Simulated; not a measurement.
# AlH₃ (triplet): correlated methods under varied settings, part 2 of 2

Gaussian basis; the settings change from run to run. Earlier steps stand in the parts before.

**7. MRCISD+Q(relaxed)(4,4)/cc-pVDZ**

in.yaml

```yaml
crystal:
  periodic: [false, false, false]
  atoms:
    - {symbol: Al, position_ang: [0.000000, 0.074413, -0.095633]}
    - {symbol: H, position_ang: [0.000000, -1.372409, -0.753982]}
    - {symbol: H, position_ang: [0.420650, -0.309773, 1.656991]}
    - {symbol: H, position_ang: [-0.420650, -0.309773, 1.656991]}
basis:
  gaussian: {orbitals: cc-pVDZ, fitting: {mean_field: def2-universal-jkfit}}
magnetization: {spin_polarized: false, initial_magnetization: 2}
correlation: {method: fic_mrcisd_q_relaxed, electrons: outside_noble_gas, active_space: {window: {electrons: 4, orbitals: 4}}}
```

Run with:

```
$ dft run in.yaml --threads 1 --pin off --events-out ev --progress --plain --max-ram 2393MiB
```

Standard output:

```text
Functional definition: HF
  name "HF"
  cite "Fock, Z. Phys. 61, 126 (1930) doi:10.1007/BF01340294"
  parent pbe
  exchange = exact_x
  correlation = 0
182 factors; integrals over basis functions are off by at most 4.1e-1 eV
mean field evaluation 1: about -6626.0635 eV, gradient 8.4e0 eV
mean field evaluation 2: about -6626.8433 eV, gradient 2.5e0 eV
mean field evaluation 4: about -6626.9947 eV, gradient 2.1e-1 eV
mean field -6626.99604912 eV, -243.5376128659 hartree, gradient 1.8e-6 eV, S^2 2.000000; 0 other end points of the search recorded, 0 dependent functions left out
reference -6626.99604912 eV, -243.5376128659 hartree; 9, 7 occupied and 24, 26 virtual orbitals, 182 factors
state -6627.46573744 eV, -243.5548735933 hartree
contracted CI cycle   1: correlation 0.00000000 eV, 0.0000000000 hartree, residual 1.01e1 eV
contracted CI cycle   2: correlation -1.87699842 eV, -0.0689784198 hartree, residual 2.14e0 eV
contracted CI cycle   3: correlation -1.97004338 eV, -0.0723977588 hartree, residual 8.47e-1 eV
contracted CI cycle   4: correlation -1.98758357 eV, -0.0730423490 hartree, residual 3.46e-1 eV
contracted CI cycle   5: correlation -1.99178235 eV, -0.0731966514 hartree, residual 1.88e-1 eV
contracted CI cycle   6: correlation -1.99270426 eV, -0.0732305310 hartree, residual 8.44e-2 eV
contracted CI cycle   7: correlation -1.99288217 eV, -0.0732370688 hartree, residual 3.23e-2 eV
contracted CI cycle   8: correlation -1.99290711 eV, -0.0732379855 hartree, residual 1.13e-2 eV
contracted CI cycle   9: correlation -1.99291008 eV, -0.0732380947 hartree, residual 4.79e-3 eV
contracted CI cycle  10: correlation -1.99291063 eV, -0.0732381147 hartree, residual 2.16e-3 eV
contracted CI cycle  11: correlation -1.99291075 eV, -0.0732381192 hartree, residual 9.43e-4 eV
contracted CI cycle  12: correlation -1.99291077 eV, -0.0732381200 hartree, residual 3.58e-4 eV
state -6627.46573744 eV, -243.5548735933 hartree; corrected -6629.57204742 eV, -243.6322790574 hartree
state -6627.40144107 eV, -243.5525107453 hartree
contracted CI cycle   1: correlation 0.00000000 eV, 0.0000000000 hartree, residual 1.06e1 eV
contracted CI cycle   2: correlation -1.98113991 eV, -0.0728055489 hartree, residual 1.98e0 eV
contracted CI cycle   3: correlation -2.06012764 eV, -0.0757082945 hartree, residual 5.50e-1 eV
contracted CI cycle   4: correlation -2.06738375 eV, -0.0759749514 hartree, residual 2.17e-1 eV
contracted CI cycle   5: correlation -2.06849365 eV, -0.0760157395 hartree, residual 8.12e-2 eV
contracted CI cycle   6: correlation -2.06865407 eV, -0.0760216351 hartree, residual 3.62e-2 eV
contracted CI cycle   7: correlation -2.06868639 eV, -0.0760228225 hartree, residual 1.46e-2 eV
contracted CI cycle   8: correlation -2.06869158 eV, -0.0760230132 hartree, residual 5.10e-3 eV
contracted CI cycle   9: correlation -2.06869226 eV, -0.0760230383 hartree, residual 1.88e-3 eV
contracted CI cycle  10: correlation -2.06869234 eV, -0.0760230414 hartree, residual 6.40e-4 eV
state -6627.40144107 eV, -243.5525107453 hartree; corrected -6629.57869064 eV, -243.6325231912 hartree
state -6627.40144107 eV, -243.5525107453 hartree; corrected -6629.57869064 eV, -243.6325231912 hartree
the orbitals are reached from a further start. From the first start the search ends at -6627.46573714 eV, -243.5548735821 hartree
WARN: the results are in doubt because another end's mean lies 0.064 eV lower, and its corrected mean 0.007 eV higher
Total energy: -6629.57869064 eV, -243.6325231912 hartree
In doubt: another end's mean lies 0.064 eV lower, and its corrected mean 0.007 eV higher
```

It took 0.6 s on 1 thread of Intel Xeon 6975P-C, shared host.

From the report: 18 determinants; active occupations 1.98, 1.00, 1.00, 0.02. The program marks this result as in doubt; its last lines say why.

**8. CASCI(4,4)/6-31G**

in.yaml

```yaml
crystal:
  periodic: [false, false, false]
  atoms:
    - {symbol: Al, position_ang: [0.000000, 0.074413, -0.095633]}
    - {symbol: H, position_ang: [0.000000, -1.372409, -0.753982]}
    - {symbol: H, position_ang: [0.420650, -0.309773, 1.656991]}
    - {symbol: H, position_ang: [-0.420650, -0.309773, 1.656991]}
basis:
  gaussian: {orbitals: 6-31G}
magnetization: {spin_polarized: false, initial_magnetization: 2}
hamiltonian: {pseudopotentials: {relativity: none}}
correlation: {active_space: {window: {electrons: 4, orbitals: 4}, fixed_orbitals: true}}
```

Launched as before.

Standard output:

```text
Functional definition: HF
  name "HF"
  cite "Fock, Z. Phys. 61, 126 (1930) doi:10.1007/BF01340294"
  parent pbe
  exchange = exact_x
  correlation = 0
234 factors; integrals over basis functions are off by at most 9.3e-4 eV
mean field evaluation 1: about -6625.0508 eV, gradient 7.9e0 eV
mean field evaluation 2: about -6625.0541 eV, gradient 7.9e0 eV
mean field evaluation 4: about -6625.8458 eV, gradient 6.6e-1 eV
mean field evaluation 8: about -6625.8584 eV, gradient 1.6e-3 eV
mean field -6625.85843013 eV, -243.4958061392 hartree, gradient 1.3e-6 eV, S^2 2.000000; 0 other end points of the search recorded, 0 dependent functions left out
reference -6625.85843013 eV, -243.4958061392 hartree; 9, 7 occupied and 10, 12 virtual orbitals, 234 factors
state -6625.87420845 eV, -243.4963859815 hartree
Total energy: -6625.87420845 eV, -243.4963859815 hartree
```

It took 0.09 s on 1 thread of Intel Xeon 6975P-C, shared host.

From the report: 18 determinants; active occupations 2.00, 1.00, 1.00, 0.00.

**9. CCSD(T)/cc-pVDZ**

in.yaml: that of step 8 with these lines changed.

```diff
@@ -8,5 +8,6 @@
 basis:
-  gaussian: {orbitals: 6-31G}
+  gaussian: {orbitals: cc-pVDZ}
 magnetization: {spin_polarized: false, initial_magnetization: 2}
-hamiltonian: {pseudopotentials: {relativity: none}}
-correlation: {active_space: {window: {electrons: 4, orbitals: 4}, fixed_orbitals: true}}
+hamiltonian: {xc: {name: B3LYP}}
+correlation: {method: ccsd_t, electrons: valence}
+scf: {omitted_lower_state_checks: [cluster_reference]}
```

The command is unchanged.

Standard output:

```text
Functional definition: B3LYP
  name "B3LYP"
  cite "Stephens, Devlin, Chabalowski & Frisch, J. Phys. Chem. 98, 11623 (1994) doi:10.1021/j100096a001"
  cite "Becke, Phys. Rev. A 38, 3098 (1988) doi:10.1103/PhysRevA.38.3098"
  cite "Lee, Yang & Parr, Phys. Rev. B 37, 785 (1988) doi:10.1103/PhysRevB.37.785"
  cite "Vosko, Wilk & Nusair, Can. J. Phys. 58, 1200 (1980) doi:10.1139/p80-159"
  parameter a0 = 0.2
  parameter ax = 0.72
  parameter ac = 0.81
  exchange = (1 - a0 - ax)*slater_x + ax*b88_x + a0*exact_x
  correlation = (1 - ac)*vwn_rpa_c + ac*lyp_c
these checks for a lower state are left out or cut short: cluster_reference
310 factors; integrals over basis functions are off by at most 9.4e-4 eV
mean field evaluation 1: about -6642.1385 eV, gradient 8.3e0 eV
mean field evaluation 2: about -6642.1380 eV, gradient 8.3e0 eV
mean field evaluation 4: about -6642.6425 eV, gradient 9.7e-1 eV
mean field evaluation 8: about -6642.6508 eV, gradient 1.2e-2 eV
mean field evaluation 16: about -6642.6508 eV, gradient 5.0e-6 eV
mean field -6642.65084353 eV, -244.1129159491 hartree, gradient 5.0e-6 eV, S^2 2.000000; 0 other end points of the search recorded, 0 dependent functions left out
5 core orbitals not correlated: weight in the atoms' cores, before any rotation towards them, 1.000 or more for the frozen orbitals, at most 0.000 for the correlated occupied ones
reference -6626.77500323 eV, -243.5294895792 hartree; 4, 2 occupied and 24, 26 virtual orbitals, 310 factors
second order -2.00135591 eV of doubles, -0.12525977 eV of singles
cycle   1  -2.53270062 eV  change   -4.1e-1 eV  update   4.8e-2
cycle   2  -2.67674467 eV  change   -1.4e-1 eV  update   1.6e-2
cycle   3  -2.68198442 eV  change   -5.2e-3 eV  update   4.2e-3
cycle   4  -2.68249338 eV  change   -5.1e-4 eV  update   1.4e-3
cycle   5  -2.68209216 eV  change    4.0e-4 eV  update   4.9e-4
cycle   6  -2.68206217 eV  change    3.0e-5 eV  update   1.5e-4
cycle   7  -2.68211538 eV  change   -5.3e-5 eV  update   5.3e-5
cycle   8  -2.68211600 eV  change   -6.2e-7 eV  update   2.0e-5
cycle   9  -2.68210928 eV  change    6.7e-6 eV  update   6.6e-6
perturbative correction -0.04735296 eV, -0.0017401891 hartree
Total energy: -6629.50446546 eV, -243.6297954663 hartree
Checks for a lower state left out: cluster_reference
```

Run time: 0.54 s. Hardware: 1 thread of Intel Xeon 6975P-C, shared host.

From the report: correlation -2.7295 eV; T1 0.024; largest double amplitude 0.04. The orbitals are Kohn-Sham ones, so correlation energy and T1 don't compare with those on Hartree-Fock orbitals.

**10. BCCD/def2-TZVP**

in.yaml: that of step 9 with these lines changed.

```diff
@@ -8,6 +8,6 @@
 basis:
-  gaussian: {orbitals: cc-pVDZ}
+  gaussian: {orbitals: def2-TZVP}
 magnetization: {spin_polarized: false, initial_magnetization: 2}
 hamiltonian: {xc: {name: B3LYP}}
-correlation: {method: ccsd_t, electrons: valence}
-scf: {omitted_lower_state_checks: [cluster_reference]}
+correlation: {method: bccd, electrons: valence, diis_vectors: 2}
+output: {forces: true}
```

The command is unchanged.

Standard output:

```text
Functional definition: B3LYP
  name "B3LYP"
  cite "Stephens, Devlin, Chabalowski & Frisch, J. Phys. Chem. 98, 11623 (1994) doi:10.1021/j100096a001"
  cite "Becke, Phys. Rev. A 38, 3098 (1988) doi:10.1103/PhysRevA.38.3098"
  cite "Lee, Yang & Parr, Phys. Rev. B 37, 785 (1988) doi:10.1103/PhysRevB.37.785"
  cite "Vosko, Wilk & Nusair, Can. J. Phys. 58, 1200 (1980) doi:10.1139/p80-159"
  parameter a0 = 0.2
  parameter ax = 0.72
  parameter ac = 0.81
  exchange = (1 - a0 - ax)*slater_x + ax*b88_x + a0*exact_x
  correlation = (1 - ac)*vwn_rpa_c + ac*lyp_c
376 factors; integrals over basis functions are off by at most 9.2e-4 eV
mean field evaluation 1: about -6642.3478 eV, gradient 1.0e1 eV
mean field evaluation 2: about -6642.3478 eV, gradient 1.0e1 eV
mean field evaluation 4: about -6643.0102 eV, gradient 1.4e0 eV
mean field evaluation 8: about -6643.0216 eV, gradient 2.7e-2 eV
mean field evaluation 16: about -6643.0216 eV, gradient 3.8e-6 eV
mean field -6643.02163266 eV, -244.1265421983 hartree, gradient 6.2e-7 eV, S^2 2.000000; 0 other end points of the search recorded, 0 dependent functions left out
5 core orbitals not correlated: weight in the atoms' cores, before any rotation towards them, 1.000 or more for the frozen orbitals, at most 0.000 for the correlated occupied ones
reference -6626.85407579 eV, -243.5323954423 hartree; 4, 2 occupied and 46, 48 virtual orbitals, 376 factors
second order -2.21357261 eV of doubles, -0.16722458 eV of singles
cycle   1  -2.77308021 eV  change   -3.9e-1 eV  update   4.9e-2
cycle   2  -2.91556251 eV  change   -1.4e-1 eV  update   1.7e-2
cycle   3  -2.92281281 eV  change   -7.3e-3 eV  update   4.8e-3
cycle   4  -2.92337817 eV  change   -5.7e-4 eV  update   2.1e-3
cycle   5  -2.92284960 eV  change    5.3e-4 eV  update   8.6e-4
cycle   6  -2.92251956 eV  change    3.3e-4 eV  update   3.6e-4
cycle   7  -2.92224389 eV  change    2.8e-4 eV  update   1.7e-4
cycle   8  -2.92217730 eV  change    6.7e-5 eV  update   7.0e-5
cycle   9  -2.92214941 eV  change    2.8e-5 eV  update   3.3e-5
cycle  10  -2.92214291 eV  change    6.5e-6 eV  update   1.6e-5
cycle  11  -2.92214163 eV  change    1.3e-6 eV  update   7.1e-6
cycle  12  -2.92214222 eV  change   -5.9e-7 eV  update   4.2e-6
cycle  13  -2.92214246 eV  change   -2.4e-7 eV  update   2.1e-6
the calculation of the forces begins
mean field evaluation 32: about -6626.8362 eV, gradient 2.0e1 eV
Total energy: -6629.77621825 eV, -243.6397821968 hartree
Atom 0 at     0.000000     0.074413    -0.095633 Å, force     0.000000    -0.059278    -0.129429 eV/Å
Atom 1 at     0.000000    -1.372409    -0.753982 Å, force     0.000000     0.077551     0.031389 eV/Å
Atom 2 at     0.420650    -0.309773     1.656991 Å, force    -0.422023    -0.009136     0.049020 eV/Å
Atom 3 at    -0.420650    -0.309773     1.656991 Å, force     0.422023    -0.009136     0.049020 eV/Å
Dipole moment:     0.000000     0.086641     0.203348 e Å
```

Run time: 2.8 s. Hardware: 1 thread of Intel Xeon 6975P-C, shared host.

From the report: correlation -2.9221 eV; largest double amplitude 0.04.

**11. The runs in one table**

Where basis and cores are those of an earlier FCI/cc-pVDZ run (-6629.5644 eV), and the state is the same kind, the miss against it is given. † marks a result that the program doubts.

```csv
level,correlated,functions,energy (eV),from FCI (meV),time
"MRCISD+Q(2,5)/6-31G* †",valence,25,-6628.3156,,0.42 s
"MRCISD+Q(relaxed)(4,5)/STO-3G (mean of several states)",outside noble gas,12,-6541.0249,,0.48 s
CCSDT on ROHF/6-31G*,valence,25,-6628.3051,,0.69 s
"CASCI(6,8)/6-31G",,19,-6626.2287,,0.18 s
"CASSCF(4,4)/cc-pVDZ",,33,-6627.4652,2099.3,0.51 s
"MRCISD+Q(relaxed)(4,4)/cc-pVDZ †",outside noble gas,33,-6629.5787,-14.3,0.6 s
"CASCI(4,4)/6-31G",,19,-6625.8742,,0.09 s
CCSD(T)/cc-pVDZ (on B3LYP orbitals),valence,33,-6629.5045,59.9,0.54 s
BCCD/def2-TZVP (on B3LYP orbitals),valence,55,-6629.7762,,2.8 s
```

**12. Summary of results**

What follows sums up all 2 parts.

```
quantity                                      value
    runs                                          9
quickest                   CASCI(4,4)/6-31G, 0.09 s
 slowest  BCCD/def2-TZVP (on B3LYP orbitals), 2.8 s
```

**Reading.** Total energies in different bases, with other cores or another treatment of relativity can't be set against each other. BCCD/def2-TZVP (on B3LYP orbitals) took 31 times as long as CASCI(4,4)/6-31G; the jobs differ in more than the method. Among the correlated runs with a miss given, it spans -14 to +60 meV. Hartree-Fock, CASSCF and CASCI lack dynamic correlation by design. Cores frozen from Kohn-Sham orbitals shift the total energy.
